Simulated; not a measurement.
# BH₄ (doublet): the correlation ladder at distance B1–H4 along a hydrogen transfer = 1.558 Å, cc-pVTZ, part 2 of 2

Gaussian basis; cc-pVTZ, core rule «outside noble gas», up to 1 orbitals frozen. Earlier steps stand in the parts before.

### 8 CASSCF and MRCISD+Q, 3 electrons in 3 orbitals

in.yaml reads:

```yaml
crystal:
  periodic: [false, false, false]
  atoms:
    - {symbol: B, position_ang: [-0.191061, 0.000000, 0.000000]}
    - {symbol: H, position_ang: [-0.787794, 1.033571, 0.000000]}
    - {symbol: H, position_ang: [-0.787794, -1.033571, 0.000000]}
    - {symbol: H, position_ang: [1.366939, 0.000000, 0.000000]}
    - {symbol: H, position_ang: [2.257939, 0.000000, 0.000000]}
basis:
  gaussian: {orbitals: cc-pVTZ}
magnetization: {spin_polarized: false, initial_magnetization: 1}
correlation: {method: fic_mrcisd_q, electrons: outside_noble_gas, active_space: {window: {electrons: 3, orbitals: 3}}}
```

Launch:

```sh
$ dft run in.yaml --threads 2 --pin off --events-out ev --progress --plain --max-ram 24576MiB --backend cuda --devices 0, --max-vram 18GiB
```

Standard output, shortened:

```text
Functional definition: HF
  name "HF"
  cite "Fock, Z. Phys. 61, 126 (1930) doi:10.1007/BF01340294"
  parent pbe
[...]
472 factors; integrals over basis functions are off by at most 1.3e-3 eV
[...]
mean field -730.76757637 eV, -26.8552130996 hartree, gradient 9.1e-6 eV, S^2 0.750000; 4 other end points of the search recorded, 0 dependent functions left out
reference -730.76757637 eV, -26.8552130996 hartree; 5, 4 occupied and 81, 82 virtual orbitals, 472 factors
state -731.44163246 eV, -26.8799842040 hartree
contracted CI cycle   1: correlation 0.00000000 eV, 0.0000000000 hartree, residual 1.73e1 eV
contracted CI cycle   2: correlation -3.39645407 eV, -0.1248173848 hartree, residual 3.15e0 eV
contracted CI cycle   3: correlation -3.50575847 eV, -0.1288342476 hartree, residual 6.94e-1 eV
contracted CI cycle   4: correlation -3.51217060 eV, -0.1290698889 hartree, residual 2.03e-1 eV
contracted CI cycle   5: correlation -3.51268758 eV, -0.1290888875 hartree, residual 6.62e-2 eV
contracted CI cycle   6: correlation -3.51274884 eV, -0.1290911387 hartree, residual 2.79e-2 eV
contracted CI cycle   7: correlation -3.51275898 eV, -0.1290915115 hartree, residual 9.04e-3 eV
contracted CI cycle   8: correlation -3.51276001 eV, -0.1290915492 hartree, residual 2.86e-3 eV
contracted CI cycle   9: correlation -3.51276011 eV, -0.1290915530 hartree, residual 9.16e-4 eV
state -731.44163246 eV, -26.8799842040 hartree; corrected -735.16697838 eV, -27.0168881413 hartree
Total energy: -735.16697838 eV, -27.0168881413 hartree
```

It took 6 s on 1 × H100 (card shared with other runs) with 2 threads of AMD EPYC 7R13, shared host; peak host memory 0.79 GiB.

From the report: 9 determinants; active occupations 1.97, 1.00, 0.03.

### 9 CASSCF and NEVPT2, 3 electrons in 3 orbitals

in.yaml, as its differences from that of step 8:

```diff
@@ -11,2 +11,2 @@
 magnetization: {spin_polarized: false, initial_magnetization: 1}
-correlation: {method: fic_mrcisd_q, electrons: outside_noble_gas, active_space: {window: {electrons: 3, orbitals: 3}}}
+correlation: {method: sc_nevpt2, electrons: outside_noble_gas, active_space: {window: {electrons: 3, orbitals: 3}}}
```

The command is unchanged.

Standard output:

```text
Functional definition: HF
  name "HF"
  cite "Fock, Z. Phys. 61, 126 (1930) doi:10.1007/BF01340294"
  parent pbe
  exchange = exact_x
  correlation = 0
472 factors; integrals over basis functions are off by at most 1.3e-3 eV
mean field evaluation 1: about -730.0983 eV, gradient 9.5e0 eV
mean field evaluation 2: about -730.0970 eV, gradient 9.5e0 eV
mean field evaluation 4: about -730.7651 eV, gradient 5.5e-1 eV
mean field evaluation 8: about -730.7676 eV, gradient 1.8e-3 eV
mean field evaluation 16: about -730.7644 eV, gradient 6.3e-1 eV
mean field -730.76757637 eV, -26.8552130996 hartree, gradient 9.1e-6 eV, S^2 0.750000; 4 other end points of the search recorded, 0 dependent functions left out
reference -730.76757637 eV, -26.8552130996 hartree; 5, 4 occupied and 81, 82 virtual orbitals, 472 factors
state -731.44163246 eV, -26.8799842040 hartree
state -731.44163246 eV, -26.8799842040 hartree; corrected -734.38362732 eV, -26.9881005210 hartree
Total energy: -734.38362732 eV, -26.9881005210 hartree
```

Run time: 4.2 s. Hardware: 1 × H100 (card shared with other runs) with 2 threads of AMD EPYC 7R13, shared host; peak host memory 0.78 GiB.

From the report: 9 determinants; active occupations 1.97, 1.00, 0.03.

### 10 CASSCF and MRCISD+Q, 7 electrons in 8 orbitals

in.yaml, as its differences from that of step 9:

```diff
@@ -11,2 +11,2 @@
 magnetization: {spin_polarized: false, initial_magnetization: 1}
-correlation: {method: sc_nevpt2, electrons: outside_noble_gas, active_space: {window: {electrons: 3, orbitals: 3}}}
+correlation: {method: fic_mrcisd_q, electrons: outside_noble_gas, active_space: {window: {electrons: 7, orbitals: 8}, shells: [{species: B, l: s, shell: 2}, {species: B, l: p, shell: 2}, {species: H, l: s, shell: 1}]}}
```

The command is unchanged.

Standard output, shortened:

```text
Functional definition: HF
  name "HF"
  cite "Fock, Z. Phys. 61, 126 (1930) doi:10.1007/BF01340294"
  parent pbe
[...]
1026 factors; integrals over basis functions are off by at most 1.9e-7 eV
[...]
mean field -730.76758026 eV, -26.8552132423 hartree, gradient 7.5e-6 eV, S^2 0.750000; 4 other end points of the search recorded, 0 dependent functions left out
reference -730.76758026 eV, -26.8552132423 hartree; 5, 4 occupied and 81, 82 virtual orbitals, 1026 factors
state -732.44762135 eV, -26.9169536137 hartree
contracted CI cycle   1: correlation 0.00000000 eV, 0.0000000000 hartree, residual 1.52e1 eV
contracted CI cycle   2: correlation -2.46295244 eV, -0.0905118327 hartree, residual 3.48e0 eV
contracted CI cycle   3: correlation -2.59120807 eV, -0.0952251402 hartree, residual 8.36e-1 eV
contracted CI cycle   4: correlation -2.59854129 eV, -0.0954946312 hartree, residual 1.98e-1 eV
contracted CI cycle   5: correlation -2.59898004 eV, -0.0955107550 hartree, residual 5.14e-2 eV
contracted CI cycle   6: correlation -2.59900795 eV, -0.0955117805 hartree, residual 1.35e-2 eV
contracted CI cycle   7: correlation -2.59900992 eV, -0.0955118528 hartree, residual 3.72e-3 eV
contracted CI cycle   8: correlation -2.59901008 eV, -0.0955118587 hartree, residual 1.10e-3 eV
state -732.44762135 eV, -26.9169536137 hartree; corrected -735.15779358 eV, -27.0165506061 hartree
Total energy: -735.15779358 eV, -27.0165506061 hartree
Checks for a lower state left out: starts, orbital_swaps
```

Run time: 5.5 s. Hardware: 1 × H100 (card shared with other runs) with 2 threads of AMD EPYC 7R13, shared host; peak host memory 0.84 GiB.

From the report: 990 determinants; active occupations 1.98, 1.98, 1.97, 1.00, 0.03, 0.02, 0.02, 0.01.

### 11 CASSCF and MRCISD+Q(relaxed), 7 electrons in 8 orbitals

in.yaml, as its differences from that of step 10:

```diff
@@ -11,2 +11,2 @@
 magnetization: {spin_polarized: false, initial_magnetization: 1}
-correlation: {method: fic_mrcisd_q, electrons: outside_noble_gas, active_space: {window: {electrons: 7, orbitals: 8}, shells: [{species: B, l: s, shell: 2}, {species: B, l: p, shell: 2}, {species: H, l: s, shell: 1}]}}
+correlation: {method: fic_mrcisd_q_relaxed, electrons: outside_noble_gas, active_space: {window: {electrons: 7, orbitals: 8}, shells: [{species: B, l: s, shell: 2}, {species: B, l: p, shell: 2}, {species: H, l: s, shell: 1}]}}
```

Same command.

Standard output, shortened:

```text
Functional definition: HF
  name "HF"
  cite "Fock, Z. Phys. 61, 126 (1930) doi:10.1007/BF01340294"
  parent pbe
[...]
1026 factors; integrals over basis functions are off by at most 1.9e-7 eV
[...]
mean field -730.76758026 eV, -26.8552132423 hartree, gradient 7.5e-6 eV, S^2 0.750000; 4 other end points of the search recorded, 0 dependent functions left out
reference -730.76758026 eV, -26.8552132423 hartree; 5, 4 occupied and 81, 82 virtual orbitals, 1026 factors
state -732.44762135 eV, -26.9169536137 hartree
contracted CI cycle   1: correlation 0.00000000 eV, 0.0000000000 hartree, residual 1.52e1 eV
contracted CI cycle   2: correlation -2.46295244 eV, -0.0905118327 hartree, residual 3.64e0 eV
contracted CI cycle   3: correlation -2.60806626 eV, -0.0958446672 hartree, residual 1.27e0 eV
contracted CI cycle   4: correlation -2.62592526 eV, -0.0965009735 hartree, residual 4.50e-1 eV
contracted CI cycle   5: correlation -2.62839800 eV, -0.0965918450 hartree, residual 1.78e-1 eV
contracted CI cycle   6: correlation -2.62884974 eV, -0.0966084460 hartree, residual 7.67e-2 eV
contracted CI cycle   7: correlation -2.62893584 eV, -0.0966116102 hartree, residual 3.48e-2 eV
contracted CI cycle   8: correlation -2.62895300 eV, -0.0966122410 hartree, residual 1.51e-2 eV
contracted CI cycle   9: correlation -2.62895595 eV, -0.0966123493 hartree, residual 5.85e-3 eV
contracted CI cycle  10: correlation -2.62895640 eV, -0.0966123659 hartree, residual 2.47e-3 eV
contracted CI cycle  11: correlation -2.62895649 eV, -0.0966123690 hartree, residual 1.07e-3 eV
state -732.44762135 eV, -26.9169536137 hartree; corrected -735.19249055 eV, -27.0178256962 hartree
Total energy: -735.19249055 eV, -27.0178256962 hartree
Checks for a lower state left out: starts, orbital_swaps
```

Wall time 6.5 s (1 × H100 (card shared with other runs) with 2 threads of AMD EPYC 7R13, shared host); peak host memory 0.84 GiB.

From the report: 990 determinants; active occupations 1.98, 1.98, 1.97, 1.00, 0.03, 0.02, 0.02, 0.01.

### 12 CASSCF and NEVPT2, 7 electrons in 8 orbitals

in.yaml, as its differences from that of step 11:

```diff
@@ -11,2 +11,2 @@
 magnetization: {spin_polarized: false, initial_magnetization: 1}
-correlation: {method: fic_mrcisd_q_relaxed, electrons: outside_noble_gas, active_space: {window: {electrons: 7, orbitals: 8}, shells: [{species: B, l: s, shell: 2}, {species: B, l: p, shell: 2}, {species: H, l: s, shell: 1}]}}
+correlation: {method: sc_nevpt2, electrons: outside_noble_gas, active_space: {window: {electrons: 7, orbitals: 8}, shells: [{species: B, l: s, shell: 2}, {species: B, l: p, shell: 2}, {species: H, l: s, shell: 1}]}}
```

Launch:

```sh
$ dft run in.yaml --threads 1 --pin off --events-out ev --progress --plain --max-ram 4096MiB --backend cpu
```

Standard output:

```text
Functional definition: HF
  name "HF"
  cite "Fock, Z. Phys. 61, 126 (1930) doi:10.1007/BF01340294"
  parent pbe
  exchange = exact_x
  correlation = 0
1026 factors; integrals over basis functions are off by at most 1.9e-7 eV
mean field evaluation 1: about -730.0981 eV, gradient 9.5e0 eV
mean field evaluation 2: about -730.0970 eV, gradient 9.5e0 eV
mean field evaluation 4: about -730.7651 eV, gradient 5.5e-1 eV
mean field evaluation 8: about -730.7676 eV, gradient 1.8e-3 eV
mean field evaluation 16: about -730.7644 eV, gradient 6.3e-1 eV
mean field -730.76758026 eV, -26.8552132423 hartree, gradient 7.5e-6 eV, S^2 0.750000; 4 other end points of the search recorded, 0 dependent functions left out
reference -730.76758026 eV, -26.8552132423 hartree; 5, 4 occupied and 81, 82 virtual orbitals, 1026 factors
state -732.44762135 eV, -26.9169536137 hartree
state -732.44762135 eV, -26.9169536137 hartree; corrected -734.48010290 eV, -26.9916459331 hartree
Total energy: -734.48010290 eV, -26.9916459331 hartree
Checks for a lower state left out: starts, orbital_swaps
```

It took 4 s on 1 thread of AMD EPYC 7R13, shared host.

From the report: 990 determinants; active occupations 1.98, 1.98, 1.97, 1.00, 0.03, 0.02, 0.02, 0.01.

### 13 Natural occupations

Natural occupations of the CASSCF valence state about the gap (report; correlated orbitals 1 to 8): 1.978, 1.977, 1.968, 1.001, 0.032, 0.018, 0.018, 0.009. The count of effectively unpaired electrons, Σ n²(2 − n)², is 1.01; a single determinant of this spin has 1.

### 14 All levels against the top one

The yardstick is UCCSDT(Q), where the cluster series has nearly closed. Rows without a time come out of other runs: HF, MP2 and CCSD of CCSD(T), CCSDT of CCSDT(Q), CASSCF and MRCISD of the multireference runs. The times of RCCSD(T), UCCSD(T) include forces.

Differences are taken before rounding.

```csv
method,energy from the lowest RHF (meV),from UCCSDT(Q) (meV),time
RHF,0.0,+4407.8,
UHF,-226.4,+4181.4,
RMP2,-3578.1,+829.7,
UMP2,-3555.1,+852.7,
RCCSD,-4300.3,+107.5,
UCCSD,-4303.8,+104.1,
RCCSD(T),-4389.5,+18.3,17 s
UCCSD(T),-4388.6,+19.2,18 s
BCCD(T),-4388.9,+18.9,5.5 s (GPU)
RCCSDT,-4405.7,+2.1,
UCCSDT,-4405.9,+1.9,
RCCSDT(Q),-4407.5,+0.3,9.5 s (GPU)
UCCSDT(Q),-4407.8,0,8 s (GPU)
CASSCF pair,-674.1,+3733.8,
NEVPT2 pair,-3616.1,+791.8,4.2 s (GPU)
MRCISD pair,-4186.8,+221.0,
MRCISD+Q pair,-4399.4,+8.4,6 s (GPU)
CASSCF valence,-1680.0,+2727.8,
NEVPT2 valence,-3712.5,+695.3,4 s
MRCISD valence,-4279.1,+128.8,
MRCISD+Q valence,-4390.2,+17.6,5.5 s (GPU)
MRCISD+Q(relaxed) valence,-4424.9,-17.1,6.5 s (GPU)
```

Some runs used a GPU and others CPU threads alone; cost is compared among the GPU runs only.

Among the levels timed on like hardware and quicker than the yardstick, those that no quicker one beats, quickest first: NEVPT2 pair (4.2 s, +791.8 meV); BCCD(T) (5.5 s, +18.9 meV); MRCISD+Q valence (5.5 s, +17.6 meV); MRCISD+Q pair (6 s, +8.4 meV).

### 15 Summary of results

The summary covers parts 1 to 2.

| quantity | value |
| --- | --- |
| UCCSDT(Q) below the RHF energy | -4.4078 eV |
| RMP2 from UCCSDT(Q) | +829.7 meV |
| UMP2 from UCCSDT(Q) | +852.7 meV |
| RCCSD from UCCSDT(Q) | +107.5 meV |
| RCCSD(T) from UCCSDT(Q) | +18.3 meV |
| UCCSD(T) from UCCSDT(Q) | +19.2 meV |
| RCCSDT(Q) from UCCSDT(Q) | +0.3 meV |
| NEVPT2 pair from UCCSDT(Q) | +791.8 meV |
| MRCISD+Q pair from UCCSDT(Q) | +8.4 meV |
| NEVPT2 valence from UCCSDT(Q) | +695.3 meV |
| levels within 1 kcal/mol (43 meV) | RCCSD(T), UCCSD(T), BCCD(T), RCCSDT, UCCSDT, RCCSDT(Q), MRCISD+Q pair, MRCISD+Q valence, MRCISD+Q(relaxed) valence |
| T1 diagnostic | 0.024 |
| effectively unpaired electrons | 1.01 |

In words: RCCSD(T) misses by +18.3 meV, 0.4 % of the correlation energy. One determinant dominates. Of the multireference levels listed MRCISD+Q pair comes nearest in total energy (+8.4 meV), which doesn't show that its space is the better one. These misses are within one basis, not against nature; the frozen cores of restricted and unrestricted runs differ, which can shift their rows.

MRCISD+Q pair reaches 8.4 meV from the reference in 6 s, where UCCSDT(Q) took 8 s; the quickest level in the cost chart, NEVPT2 pair, takes 4.2 s and misses by 791.8 meV.
